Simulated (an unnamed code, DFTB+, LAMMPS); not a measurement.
Elastic constant C11 of fcc Ni: levels of theory against measurement

Reference value: 261 GPa (measured, 0 K, low-temperature values given for 0 K; zero-point effects included; as tabulated in Li et al. (2021), arXiv:2102.01972).

### Question
What do GFN1-xTB, SNAP Ni_Zuo_JPCA2020.quadratic.snap, LDA, PBE give, and how far is each from the reference?

### Answer

```
level (code)                                  value (GPa)  cell (Å³/atom)  difference (%)
--------------------------------------------  -----------  --------------  --------------
GFN1-xTB (DFTB+)                                     66.8           14.02             -74
SNAP Ni_Zuo_JPCA2020.quadratic.snap (LAMMPS)          268           10.91            +2.7
LDA (unnamed code)                                          351           10.03             +34
PBE (unnamed code)                                          283           10.89            +8.4
```

Leaving aside SNAP Ni_Zuo_JPCA2020.quadratic.snap, which can be fitted to such values or carry a doubt: Closest of these to the reference: PBE (+8.4 %). GFN1-xTB (-74 %) lies farthest from it. Of these only PBE lands within 20 %.

The reference has no zero-point or thermal correction, while the calculations are for a static lattice, so the differences are not the levels' errors alone. Spin-polarised runs: LDA (parallel moments), PBE (parallel moments). GFN1-xTB: the relaxed volume lies over a fifth from the starting cell. GFN1-xTB: the method was fitted mainly to molecules. Each level is taken at its own relaxed cell. The unnamed code's density-functional and Hartree–Fock values are scalar-relativistic unless marked +SOC, with PAW data made under PBE.

Machine-learned potentials (SNAP Ni_Zuo_JPCA2020.quadratic.snap) are trained on DFT data, which may include these solids.

Differences are worked out from the printed values.

The unnamed code is a first-principles code.
